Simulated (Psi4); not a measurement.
# BLYP/cc-pVTZ run of N2O (nitrous oxide)

What is the energy change on altering one bond length of N2O (nitrous oxide) at BLYP/cc-pVTZ? 

The results are computed with Psi4 1.11.

8 further runs of the same task are left out: 6 that didn't finish, 2 set aside as unsound or not needed.

**What was measured.**

NIST CCCBDB quotes, for the gas: dipole moment 0.17 D.

How close the calculation comes is told below.

### Step 1. The system as given

N2O has 3 atoms, charge 0, and is taken as a singlet. As SMILES, `N#[N+][O-]`. Geometry: relaxed at PBE0-D4/def2-TZVP.

Bond lengths: N1–N2 1.118 Å, N2–O3 1.174 Å. Angles: N1–N2–O3 180.0°.

### Step 2. The energy at BLYP/cc-pVTZ

The input, job.dat:

```
memory 1600 mb

molecule {
  N     -0.511700     1.001300    -0.167900
  N     -0.008400     0.016500    -0.002800
  O      0.520100    -1.017800     0.170700
  symmetry c1
  no_reorient
  no_com
}

set {
  basis                cc-pVTZ
  puream               true
  e_convergence        1e-09
  d_convergence        1e-08
  scf_type             pk
  dft_radial_points    99
  dft_spherical_points 590
}

energy('blyp')
```

Command:

```bash
$ psi4 -i job.dat -o job.out -n 1
```

job.out:

```text
[...]
  Running in c1 symmetry.
[...]
  Nuclear repulsion =   61.347861729966482
[...]
  Multiplicity = 1
[...]
  Nalpha       = 11
  Nbeta        = 11
[...]
    Number of basis functions: 90
[...]
   @RKS iter   1:  -184.59112395363687   -1.95631e-02   6.87758e-03 ADIIS/DIIS
[...]
   @RKS iter  11:  -184.72669776214133   -4.91696e-12   4.90598e-09 DIIS
[...]
    Orbital Energies [Eh]
    ---------------------
    Doubly Occupied:
       1A    -18.872914     2A    -14.219952     3A    -14.089946
       4A     -1.150637     5A     -0.999271     6A     -0.537532
       7A     -0.508107     8A     -0.508107     9A     -0.411294
      10A     -0.299120    11A     -0.299120
[...]
  @RKS Final Energy:  -184.72669776214133
   => Energetics <=
    Nuclear Repulsion Energy =             61.3478617299664819
    One-Electron Energy =                -372.3146794047240746
    Two-Electron Energy =                 148.5474506284588756
    DFT Exchange-Correlation Energy =     -22.3073307158426388
    Empirical Dispersion Energy =           0.0000000000000000
    VV10 Nonlocal Energy =                  0.0000000000000000
    Total Energy =                       -184.7266977621413275
[...]
 Multipole Moments:
 ------------------------------------------------------------------------------------
     Multipole            Electronic (a.u.)      Nuclear  (a.u.)        Total (a.u.)
 ------------------------------------------------------------------------------------
 L = 1.  Multiply by 2.5417464519 to convert [e a0] to [Debye]
 Dipole X            :         -0.9531283            0.9828466            0.0297183
 Dipole Y            :          1.8652522           -1.9233633           -0.0581111
 Dipole Z            :         -0.3128543            0.3225762            0.0097220
 Magnitude           :                                                    0.0659893
[...]
```

It took 8.1 s on 1 thread of AMD EPYC 7R43 (Zen 3), shared host; peak memory 0.74 GiB.

### Step 3. The distorted shape at the same level

The input, run.py:

```python
import psi4

psi4.set_memory(1600000000)
psi4.set_num_threads(1)
psi4.core.set_output_file('n2o.out', False)

molecule = psi4.geometry("""
0 1
N     -1.145919     2.242498    -0.376106
N     -0.642619     1.257698    -0.211006
O      0.520100    -1.017800     0.170700
symmetry c1
no_reorient
no_com
""")

options = {'basis': 'cc-pVTZ', 'reference': 'rks', 'puream': True, 'e_convergence': 1e-09, 'd_convergence': 1e-06, 'scf_type': 'pk', 'dft_radial_points': 99, 'dft_spherical_points': 590, 'level_shift': 0.3, 'level_shift_cutoff': 1e-09, 'maxiter': 150}
psi4.set_options(options)

E, wfn = psi4.energy("blyp", molecule=molecule, return_wfn=True)
print(f'blyp energy: {E:.10f} Eh')
for k, v in sorted(psi4.core.scalar_variables().items()):
    print(f'{k:45s} {v:18.10f}')
```

Command:

```bash
$ python run.py
```

n2o.out:

```text
[...]
  Running in c1 symmetry.
[...]
  Nuclear repulsion =   42.663102517428712
[...]
  Multiplicity = 1
[...]
  Nalpha       = 11
  Nbeta        = 11
[...]
    Number of basis functions: 90
[...]
   @RKS iter   1:  -184.46015227979649   -6.13572e-01   5.25525e-03 DIIS/ADIIS/SHIFT
[...]
   @RKS iter  18:  -184.54928233701503   -6.02711e-10   2.05744e-07 DIIS/SHIFT
[...]
    Orbital Energies [Eh]
    ---------------------
    Doubly Occupied:
       1A    -18.881134     2A    -14.149192     3A    -14.142871
       4A     -1.048712     5A     -0.826862     6A     -0.523865
       7A     -0.440931     8A     -0.440931     9A     -0.405275
      10A     -0.269831    11A     -0.269831
[...]
  @RKS Final Energy:  -184.54928233701503
   => Energetics <=
    Nuclear Repulsion Energy =             42.6631025174287117
    One-Electron Energy =                -335.7285459393646079
    Two-Electron Energy =                 130.5818292157870815
    DFT Exchange-Correlation Energy =     -22.0656681308661824
    Empirical Dispersion Energy =           0.0000000000000000
    VV10 Nonlocal Energy =                  0.0000000000000000
    Total Energy =                       -184.5492823370150290
[...]
 Multipole Moments:
 ------------------------------------------------------------------------------------
     Multipole            Electronic (a.u.)      Nuclear  (a.u.)        Total (a.u.)
 ------------------------------------------------------------------------------------
 L = 1.  Multiply by 2.5417464519 to convert [e a0] to [Debye]
 Dipole X            :         15.5599149          -15.7961564           -0.2362415
 Dipole Y            :        -30.4516546           30.9139768            0.4623222
 Dipole Z            :          5.1082108           -5.1857562           -0.0775454
 Magnitude           :                                                    0.5249430
[...]
```

Standard output:

```text
blyp energy: -184.5492823370 Eh
CURRENT ENERGY                                   -184.5492823370
CURRENT REFERENCE ENERGY                         -184.5492823370
DD SOLVATION ENERGY                                 0.0000000000
DFT FUNCTIONAL TOTAL ENERGY                      -184.5492823370
DFT TOTAL ENERGY                                 -184.5492823370
DFT VV10 ENERGY                                     0.0000000000
DFT XC ENERGY                                     -22.0656681309
GRID ELECTRONS ALPHA                               10.9999999789
GRID ELECTRONS BETA                                10.9999999789
GRID ELECTRONS TOTAL                               21.9999999579
NUCLEAR REPULSION ENERGY                           42.6631025174
ONE-ELECTRON ENERGY                              -335.7285459394
PCM POLARIZATION ENERGY                             0.0000000000
PE ENERGY                                           0.0000000000
SCF ITERATION ENERGY                             -184.5492823370
SCF ITERATIONS                                     18.0000000000
SCF TOTAL ENERGY                                 -184.5492823370
TWO-ELECTRON ENERGY                               130.5818292158
XC GRID RADIAL POINTS                              99.0000000000
XC GRID SPHERICAL POINTS                          590.0000000000
XC GRID TOTAL POINTS                           165697.0000000000
```

Run time: 8.7 s. Hardware: 1 thread of AMD EPYC 7R43 (Zen 3), shared host; peak memory 0.67 GiB.

### Step 4. Results

Level: BLYP/cc-pVTZ.

| quantity | value |
| --- | --- |
| first shape: total energy | -184.72670 Eh |
| first shape: dipole moment | 0.17 D |
| first shape: HOMO energy | -8.14 eV |
| first shape: LUMO energy | -1.14 eV |
| first shape: HOMO–LUMO gap | 7.00 eV |
| distorted shape: total energy | -184.54928 Eh |
| distorted shape: dipole moment | 1.33 D |
| distorted shape: HOMO energy | -7.34 eV |
| energy change with the N2–O3 bond stretched from 1.174 to 2.584 Å | 4.828 eV |

What this shows: One bond (distorted shape) is far stretched, which a spin-restricted single reference describes badly; a broken-symmetry solution may lie lower. With the N2–O3 bond stretched from 1.174 to 2.584 Å the energy rises by 4.83 eV (111 kcal/mol). The first shape isn't relaxed at this level, so the change isn't measured from a minimum. A restricted reference can't describe the breaking bond well at this length. The measured dipole moment is 0.17 D (NIST CCCBDB); the computed value is within 0.01 D.
